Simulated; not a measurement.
In the unnamed program at the r²SCAN level (PAW), V in the bcc (W type) structure (Im-3m) relaxes to a = 2.984 Å.

Electronic character: metallic (no gap). The magnetic state found is non-magnetic (starting moments vanished).

Measured, for comparison: a (Å) 3.021 [static lattice; 0 K; as given in Daniel Mejia-Rodriguez, S. B. Trickey, Physical review. B. (2018), arXiv:1807.09216] against 2.984. The calculation is for a static lattice.

The cell was relaxed with r²SCAN under the symmetry of its start. The workflow began spin-polarised and lost its moments.

Potentials: the earlier of the program's two PAW sets. The files were generated under PBE; for other functionals the program regenerates the frozen cores, and for LDA and PBEsol the local potential too.
